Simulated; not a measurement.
**AlH+ (doublet): wave-function methods side by side at distance Al1–H2 = 1.970 Å, cc-pVQZ**

Aim: climb from Hartree-Fock through coupled cluster and multireference methods for AlH+ (doublet) at one geometry and basis, and see what each rung misses.

Computed with an electronic-structure code, Gaussian basis. Level: cc-pVQZ, core rule «outside noble gas», up to 5 orbitals frozen.

To be run: UHF; CCSD(T) on ROHF; CCSD(T) on UHF; BCCD(T) on ROHF; CCSDT on ROHF; CCSDT on UHF; CASSCF and MRCISD+Q, 3 electrons in 5 orbitals; CASSCF and NEVPT2, 3 electrons in 5 orbitals; Full CI.

27 further runs of the same task are left out: 4 for a known fault of the program, 17 that didn't finish, 6 set aside as unsound or not needed.

## 1. The geometry

The geometry derives from a PBE0/def2-TZVP stationary point (not a proven minimum). One bond is set to the value named and the two fragments are kept rigid.

2 atoms, charge 1, spin multiplicity 2.

Atoms are counted from 1 here; the program's logs count them from 0.

Bond lengths: Al1–H2 1.970 Å.

In the tables R marks a restricted open-shell determinant and U an unrestricted one; 'valence' is the active space of 3 electrons in 5 orbitals; energies count from the table's Hartree-Fock row.

## 2. UHF

in.yaml reads:

```yaml
crystal:
  periodic: [false, false, false]
  atoms:
    - {symbol: Al, position_ang: [0.000000, 0.000000, 0.000000]}
    - {symbol: H, position_ang: [0.000000, 0.000000, 1.970000]}
basis:
  gaussian: {orbitals: cc-pVQZ}
total_charge: 1
magnetization: {spin_polarized: true, initial_magnetization: 1}
hamiltonian: {xc: hf}
output: {orbitals: {seedname: orbitals}}
```

Run with:

```bash
> dft run in.yaml --threads 1 --pin off --events-out ev --progress --plain --max-ram 2393MiB
```

The log of the run:

```text
Functional definition: HF
  name "HF"
  cite "Fock, Z. Phys. 61, 126 (1930) doi:10.1007/BF01340294"
  parent pbe
  exchange = exact_x
  correlation = 0
430 factors; their error is unknown
mean field evaluation 1: about -6589.3700 eV, gradient 5.5e0 eV
mean field evaluation 2: about -6589.8680 eV, gradient 2.4e0 eV
mean field evaluation 4: about -6590.0359 eV, gradient 3.3e-1 eV
mean field evaluation 8: about -6590.1955 eV, gradient 2.9e-1 eV
mean field -6590.19595725 eV, -242.1852344338 hartree, gradient 1.4e-5 eV, S^2 0.838805; 0 other end points of the search recorded, 0 dependent functions left out
reference -6590.19595725 eV, -242.1852344338 hartree; 7, 6 occupied and 82, 83 virtual orbitals, 430 factors
Total energy: -6590.19595725 eV, -242.1852344338 hartree
```

Wall time 0.27 s (1 thread of Arm Neoverse V2, shared host).

From the report: ⟨S²⟩ of the determinant 0.839 (pure doublet: 0.75).

## 3. CCSD(T) on ROHF

in.yaml reads:

```yaml
crystal:
  periodic: [false, false, false]
  atoms:
    - {symbol: Al, position_ang: [0.000000, 0.000000, 0.000000]}
    - {symbol: H, position_ang: [0.000000, 0.000000, 1.970000]}
basis:
  gaussian: {orbitals: cc-pVQZ}
total_charge: 1
magnetization: {spin_polarized: false, initial_magnetization: 1}
correlation: {method: ccsd_t, electrons: outside_noble_gas}
output: {forces: true}
```

The command is unchanged.

The log of the run, cut to the lines that bear on the results:

```text
Functional definition: HF
  name "HF"
  cite "Fock, Z. Phys. 61, 126 (1930) doi:10.1007/BF01340294"
  parent pbe
[...]
519 factors; integrals over basis functions are off by at most 1.2e-3 eV
[...]
mean field -6589.84764304 eV, -242.1724341225 hartree, gradient 7.6e-7 eV, S^2 0.750000; 1 other end points of the search recorded, 0 dependent functions left out
5 core orbitals not correlated: weight in the atoms' cores, before any rotation towards them, 1.000 or more for the frozen orbitals, at most 0.000 for the correlated occupied ones
reference -6589.84764304 eV, -242.1724341225 hartree; 2, 1 occupied and 82, 83 virtual orbitals, 519 factors
second order -1.05794297 eV of doubles, -0.12459048 eV of singles
cycle   1  -1.40735486 eV  change   -2.2e-1 eV  update   6.6e-2
[...]
cycle  12  -1.63851230 eV  change    3.9e-7 eV  update   6.8e-7
perturbative correction -0.02424163 eV, -0.0008908633 hartree
[...]
Total energy: -6591.51039696 eV, -242.2335392021 hartree
Atom 0 at     0.000000     0.000000     0.000000 Å, force    -0.000000     0.000000     1.210341 eV/Å
Atom 1 at     0.000000     0.000000     1.970000 Å, force    -0.000000    -0.000000    -1.210341 eV/Å
Dipole moment:    -0.000000    -0.000000    -0.068424 e Å
```

It took 9.5 s on 1 thread of Arm Neoverse V2, shared host; peak memory 0.62 GiB.

From the report: correlation -1.6628 eV; T1 0.082; largest double amplitude 0.11.

## 4. CCSD(T) on UHF

in.yaml: that of step 3 with these lines changed.

```diff
@@ -8,3 +8,3 @@
 total_charge: 1
-magnetization: {spin_polarized: false, initial_magnetization: 1}
+magnetization: {spin_polarized: true, initial_magnetization: 1}
 correlation: {method: ccsd_t, electrons: outside_noble_gas}
```

Launched as before.

The log of the run, cut to the lines that bear on the results:

```text
Functional definition: HF
  name "HF"
  cite "Fock, Z. Phys. 61, 126 (1930) doi:10.1007/BF01340294"
  parent pbe
[...]
519 factors; integrals over basis functions are off by at most 1.2e-3 eV
[...]
mean field -6590.19630392 eV, -242.1852471735 hartree, gradient 6.9e-6 eV, S^2 0.838805; 0 other end points of the search recorded, 0 dependent functions left out
5 core orbitals not correlated: weight in the atoms' cores, before any rotation towards them, 1.000 or more for the frozen orbitals, at most 0.000 for the correlated occupied ones
reference -6590.19630392 eV, -242.1852471735 hartree; 2, 1 occupied and 82, 83 virtual orbitals, 519 factors
second order -0.87098070 eV of doubles, -0.00000000 eV of singles
cycle   1  -1.06494570 eV  change   -1.9e-1 eV  update   5.8e-2
[...]
cycle  12  -1.29951149 eV  change    4.3e-7 eV  update   8.0e-7
perturbative correction -0.01618349 eV, -0.0005947325 hartree
[...]
Total energy: -6591.51199891 eV, -242.2335980726 hartree
Atom 0 at     0.000000     0.000000     0.000000 Å, force    -0.000000    -0.000000     1.203155 eV/Å
Atom 1 at     0.000000     0.000000     1.970000 Å, force     0.000000     0.000000    -1.203155 eV/Å
Dipole moment:    -0.000000     0.000000    -0.067707 e Å
```

It took 9 s on 1 thread of Arm Neoverse V2, shared host; peak memory 0.62 GiB.

From the report: ⟨S²⟩ of the determinant 0.839 (pure doublet: 0.75); correlation -1.3157 eV; T1 0.039; largest double amplitude 0.11.

## 5. BCCD(T) on ROHF

in.yaml reads:

```yaml
crystal:
  periodic: [false, false, false]
  atoms:
    - {symbol: Al, position_ang: [0.000000, 0.000000, 0.000000]}
    - {symbol: H, position_ang: [0.000000, 0.000000, 1.970000]}
basis:
  gaussian: {orbitals: cc-pVQZ}
total_charge: 1
magnetization: {spin_polarized: false, initial_magnetization: 1}
correlation: {method: bccd_t, electrons: outside_noble_gas}
```

The command is unchanged.

The log of the run, cut to the lines that bear on the results:

```text
Functional definition: HF
  name "HF"
  cite "Fock, Z. Phys. 61, 126 (1930) doi:10.1007/BF01340294"
  parent pbe
[...]
519 factors; integrals over basis functions are off by at most 1.2e-3 eV
[...]
mean field -6589.84764304 eV, -242.1724341225 hartree, gradient 7.6e-7 eV, S^2 0.750000; 1 other end points of the search recorded, 0 dependent functions left out
5 core orbitals not correlated: weight in the atoms' cores, before any rotation towards them, 1.000 or more for the frozen orbitals, at most 0.000 for the correlated occupied ones
reference -6589.84764304 eV, -242.1724341225 hartree; 2, 1 occupied and 82, 83 virtual orbitals, 519 factors
second order -1.05794297 eV of doubles, -0.12459048 eV of singles
cycle   1  -1.44612051 eV  change   -2.6e-1 eV  update   6.7e-2
[...]
cycle  12  -1.64117081 eV  change    3.1e-6 eV  update   1.8e-6
perturbative correction -0.02161814 eV, -0.0007944521 hartree
Total energy: -6591.51043199 eV, -242.2335404892 hartree
```

It took 2.6 s on 1 thread of Arm Neoverse V2, shared host; peak memory 0.41 GiB.

From the report: correlation -1.6628 eV; largest double amplitude 0.11.

## 6. CCSDT on ROHF

in.yaml: that of step 5 with these lines changed.

```diff
@@ -9,2 +9,2 @@
 magnetization: {spin_polarized: false, initial_magnetization: 1}
-correlation: {method: bccd_t, electrons: outside_noble_gas}
+correlation: {method: ccsdt, electrons: outside_noble_gas}
```

The command is unchanged.

The log of the run, cut to the lines that bear on the results:

```text
Functional definition: HF
  name "HF"
  cite "Fock, Z. Phys. 61, 126 (1930) doi:10.1007/BF01340294"
  parent pbe
[...]
965 factors; integrals over basis functions are off by at most 1.7e-7 eV
[...]
mean field -6589.84764344 eV, -242.1724341373 hartree, gradient 9.5e-7 eV, S^2 0.750000; 1 other end points of the search recorded, 0 dependent functions left out
5 core orbitals not correlated: weight in the atoms' cores, before any rotation towards them, 1.000 or more for the frozen orbitals, at most 0.000 for the correlated occupied ones
reference -6589.84764344 eV, -242.1724341373 hartree; 2, 1 occupied and 82, 83 virtual orbitals, 965 factors
second order -1.05796429 eV of doubles, -0.12459043 eV of singles
cycle   1  -1.40736031 eV  change   -2.2e-1 eV  update   6.7e-2
[...]
cycle  14  -1.67028774 eV  change   -2.3e-8 eV  update   9.8e-8
Total energy: -6591.51793118 eV, -242.2338160794 hartree
```

Wall time 30 s (1 thread of Arm Neoverse V2, shared host); peak memory 0.93 GiB.

From the report: correlation -1.6703 eV; T1 0.083; largest double amplitude 0.12.

## 7. CCSDT on UHF

in.yaml: that of step 6 with these lines changed.

```diff
@@ -8,3 +8,3 @@
 total_charge: 1
-magnetization: {spin_polarized: false, initial_magnetization: 1}
+magnetization: {spin_polarized: true, initial_magnetization: 1}
 correlation: {method: ccsdt, electrons: outside_noble_gas}
```

Same command.

The log of the run, cut to the lines that bear on the results:

```text
Functional definition: HF
  name "HF"
  cite "Fock, Z. Phys. 61, 126 (1930) doi:10.1007/BF01340294"
  parent pbe
[...]
965 factors; integrals over basis functions are off by at most 1.7e-7 eV
[...]
mean field -6590.19630451 eV, -242.1852471952 hartree, gradient 6.0e-6 eV, S^2 0.838805; 0 other end points of the search recorded, 0 dependent functions left out
5 core orbitals not correlated: weight in the atoms' cores, before any rotation towards them, 1.000 or more for the frozen orbitals, at most 0.000 for the correlated occupied ones
reference -6590.19630451 eV, -242.1852471952 hartree; 2, 1 occupied and 82, 83 virtual orbitals, 965 factors
second order -0.87099776 eV of doubles, -0.00000000 eV of singles
cycle   1  -1.06494984 eV  change   -1.9e-1 eV  update   5.9e-2
[...]
cycle  14  -1.32250529 eV  change   -4.2e-8 eV  update   1.4e-7
Total energy: -6591.51880980 eV, -242.2338483681 hartree
```

It took 30 s on 1 thread of Arm Neoverse V2, shared host; peak memory 0.93 GiB.

From the report: ⟨S²⟩ of the determinant 0.839 (pure doublet: 0.75); correlation -1.3225 eV; T1 0.038; largest double amplitude 0.11.

## 8. CASSCF and MRCISD+Q, 3 electrons in 5 orbitals

in.yaml reads:

```yaml
crystal:
  periodic: [false, false, false]
  atoms:
    - {symbol: Al, position_ang: [0.000000, 0.000000, 0.000000]}
    - {symbol: H, position_ang: [0.000000, 0.000000, 1.970000]}
basis:
  gaussian: {orbitals: cc-pVQZ}
total_charge: 1
magnetization: {spin_polarized: false, initial_magnetization: 1}
correlation: {method: fic_mrcisd_q, electrons: outside_noble_gas, active_space: {window: {electrons: 3, orbitals: 5}, shells: [{species: Al, l: s, shell: 3}, {species: Al, l: p, shell: 3}, {species: H, l: s, shell: 1}]}}
```

Launched as before.

The log of the run, cut to the lines that bear on the results:

```text
Functional definition: HF
  name "HF"
  cite "Fock, Z. Phys. 61, 126 (1930) doi:10.1007/BF01340294"
  parent pbe
[...]
965 factors; integrals over basis functions are off by at most 1.7e-7 eV
[...]
mean field -6589.84764344 eV, -242.1724341373 hartree, gradient 9.5e-7 eV, S^2 0.750000; 0 other end points of the search recorded, 0 dependent functions left out
reference -6589.84764344 eV, -242.1724341373 hartree; 7, 6 occupied and 82, 83 virtual orbitals, 965 factors
state -6591.08238591 eV, -242.2178100860 hartree
contracted CI cycle   1: correlation 0.00000000 eV, 0.0000000000 hartree, residual 4.96e0 eV
contracted CI cycle   2: correlation -0.38932679 eV, -0.0143074957 hartree, residual 1.41e0 eV
contracted CI cycle   3: correlation -0.41349418 eV, -0.0151956308 hartree, residual 3.38e-1 eV
contracted CI cycle   4: correlation -0.41489794 eV, -0.0152472179 hartree, residual 8.20e-2 eV
contracted CI cycle   5: correlation -0.41497449 eV, -0.0152500311 hartree, residual 2.06e-2 eV
contracted CI cycle   6: correlation -0.41497902 eV, -0.0152501977 hartree, residual 4.75e-3 eV
contracted CI cycle   7: correlation -0.41497928 eV, -0.0152502073 hartree, residual 1.22e-3 eV
contracted CI cycle   8: correlation -0.41497930 eV, -0.0152502079 hartree, residual 2.55e-4 eV
state -6591.08238591 eV, -242.2178100860 hartree; corrected -6591.50202473 eV, -242.2332315283 hartree
Total energy: -6591.50202473 eV, -242.2332315283 hartree
Checks for a lower state left out: starts, orbital_swaps
```

It took 2.4 s on 1 thread of Arm Neoverse V2, shared host.

From the report: 15 determinants; active occupations 1.90, 0.99, 0.05, 0.03, 0.03.

## 9. CASSCF and NEVPT2, 3 electrons in 5 orbitals

in.yaml reads:

```yaml
crystal:
  periodic: [false, false, false]
  atoms:
    - {symbol: Al, position_ang: [0.000000, 0.000000, 0.000000]}
    - {symbol: H, position_ang: [0.000000, 0.000000, 1.970000]}
basis:
  gaussian: {orbitals: cc-pVQZ}
total_charge: 1
magnetization: {spin_polarized: false, initial_magnetization: 1}
correlation: {method: sc_nevpt2, electrons: outside_noble_gas, active_space: {window: {electrons: 3, orbitals: 5}, shells: [{species: Al, l: s, shell: 3}, {species: Al, l: p, shell: 3}, {species: H, l: s, shell: 1}]}}
```

Same command.

The log of the run:

```text
Functional definition: HF
  name "HF"
  cite "Fock, Z. Phys. 61, 126 (1930) doi:10.1007/BF01340294"
  parent pbe
  exchange = exact_x
  correlation = 0
965 factors; integrals over basis functions are off by at most 1.7e-7 eV
mean field evaluation 1: about -6589.5591 eV, gradient 4.4e0 eV
mean field evaluation 2: about -6589.5592 eV, gradient 4.4e0 eV
mean field evaluation 4: about -6589.8095 eV, gradient 4.1e-1 eV
mean field evaluation 8: about -6589.8170 eV, gradient 2.7e-1 eV
mean field evaluation 16: about -6589.8476 eV, gradient 6.2e-3 eV
mean field -6589.84764344 eV, -242.1724341373 hartree, gradient 9.5e-7 eV, S^2 0.750000; 0 other end points of the search recorded, 0 dependent functions left out
reference -6589.84764344 eV, -242.1724341373 hartree; 7, 6 occupied and 82, 83 virtual orbitals, 965 factors
state -6591.08238591 eV, -242.2178100860 hartree
state -6591.08238591 eV, -242.2178100860 hartree; corrected -6591.38841590 eV, -242.2290564808 hartree
Total energy: -6591.38841590 eV, -242.2290564808 hartree
Checks for a lower state left out: starts, orbital_swaps
```

Wall time 1.5 s (1 thread of Arm Neoverse V2, shared host).

From the report: 15 determinants; active occupations 1.90, 0.99, 0.05, 0.03, 0.03.

## 10. Full CI

in.yaml reads:

```yaml
crystal:
  periodic: [false, false, false]
  atoms:
    - {symbol: Al, position_ang: [0.000000, 0.000000, 0.000000]}
    - {symbol: H, position_ang: [0.000000, 0.000000, 1.970000]}
basis:
  gaussian: {orbitals: cc-pVQZ}
total_charge: 1
magnetization: {spin_polarized: false, initial_magnetization: 1}
correlation: {method: fci, electrons: outside_noble_gas}
```

Same command.

The log of the run:

```text
Functional definition: HF
  name "HF"
  cite "Fock, Z. Phys. 61, 126 (1930) doi:10.1007/BF01340294"
  parent pbe
  exchange = exact_x
  correlation = 0
965 factors; integrals over basis functions are off by at most 1.7e-7 eV
mean field evaluation 1: about -6589.5591 eV, gradient 4.4e0 eV
mean field evaluation 2: about -6589.5592 eV, gradient 4.4e0 eV
mean field evaluation 4: about -6589.8095 eV, gradient 4.1e-1 eV
mean field evaluation 8: about -6589.8170 eV, gradient 2.7e-1 eV
mean field evaluation 16: about -6589.8476 eV, gradient 6.2e-3 eV
mean field -6589.84764344 eV, -242.1724341373 hartree, gradient 9.5e-7 eV, S^2 0.750000; 0 other end points of the search recorded, 0 dependent functions left out
mean field evaluation 32: about -6590.1963 eV, gradient 1.3e-4 eV
5 core orbitals not correlated: weight in the atoms' cores, before any rotation towards them, 1.000 or more for the frozen orbitals, at most 0.000 for the correlated occupied ones
reference -6589.84764344 eV, -242.1724341373 hartree; 2, 1 occupied and 82, 83 virtual orbitals, 965 factors
state -6591.51792921 eV, -242.2338160071 hartree
Total energy: -6591.51792921 eV, -242.2338160071 hartree
```

Wall time 4.5 s (1 thread of Arm Neoverse V2, shared host).

From the report: 76,124 determinants, symmetry A1.

## 11. Natural occupations

Natural occupations of the FCI state about the gap (report; correlated orbitals 1 to 10): 1.899, 0.986, 0.047, 0.026, 0.026, 0.004, 0.004, 0.004, 0.002, 0.001. The count of effectively unpaired electrons, Σ n²(2 − n)², is 1.05; a single determinant of this spin has 1.

## 12. Misses and costs

The yardstick is full CI for this spin, exact in this basis with these frozen cores. Rows without a time come out of other runs: HF, MP2 and CCSD of CCSD(T), CCSDT of CCSDT(Q), CASSCF and MRCISD of the multireference runs. The times of RCCSD(T), UCCSD(T) include forces.

Differences are taken before rounding.

```tsv
method	energy from the lowest RHF (kcal/mol)	from FCI (kcal/mol)	time
RHF	0.00	+38.52	
UHF	-8.04	+30.48	
RMP2	-27.27	+11.25	
UMP2	-28.13	+10.39	
RCCSD	-37.78	+0.73	
UCCSD	-38.01	+0.51	
RCCSD(T)	-38.34	+0.17	9.5 s
UCCSD(T)	-38.38	+0.14	9 s
BCCD(T)	-38.34	+0.17	2.6 s
RCCSDT	-38.52	0.00	30 s
UCCSDT	-38.54	-0.02	30 s
CASSCF valence	-28.47	+10.04	
NEVPT2 valence	-35.53	+2.99	1.5 s
MRCISD valence	-38.04	+0.47	
MRCISD+Q valence	-38.15	+0.37	2.4 s
FCI	-38.52	0	4.5 s
```

Among the levels timed on like hardware and quicker than the yardstick, those that no quicker one beats, quickest first: NEVPT2 valence (1.5 s, +2.99 kcal/mol); MRCISD+Q valence (2.4 s, +0.37 kcal/mol); BCCD(T) (2.6 s, +0.17 kcal/mol).

## 13. Results

| quantity | value |
| --- | --- |
| FCI below the RHF energy | -1.6703 eV |
| RMP2 from FCI | +11.25 kcal/mol |
| UMP2 from FCI | +10.39 kcal/mol |
| RCCSD from FCI | +0.73 kcal/mol |
| RCCSD(T) from FCI | +0.17 kcal/mol |
| UCCSD(T) from FCI | +0.14 kcal/mol |
| NEVPT2 valence from FCI | +2.99 kcal/mol |
| MRCISD+Q valence from FCI | +0.37 kcal/mol |
| levels within 1 kcal/mol (43 meV) | RCCSD, UCCSD, RCCSD(T), UCCSD(T), BCCD(T), RCCSDT, UCCSDT, MRCISD valence, MRCISD+Q valence |
| T1 diagnostic | 0.082 |
| effectively unpaired electrons | 1.05 |

In words: RCCSD(T) lands +0.17 kcal/mol from the yardstick (0.5 % of the correlation energy). The occupations are near whole numbers, but T1 = 0.082 shows that the orbitals relax strongly. Of the multireference levels listed MRCISD+Q valence comes nearest in total energy (+0.37 kcal/mol), which doesn't show that its space is the better one. These misses are within one basis, not against nature; the frozen cores of restricted and unrestricted runs differ, which can shift their rows.

BCCD(T) reaches 0.17 kcal/mol from the reference in 2.6 s, where FCI took 4.5 s; the quickest level in the cost chart, NEVPT2 valence, takes 1.5 s and misses by 2.99 kcal/mol.
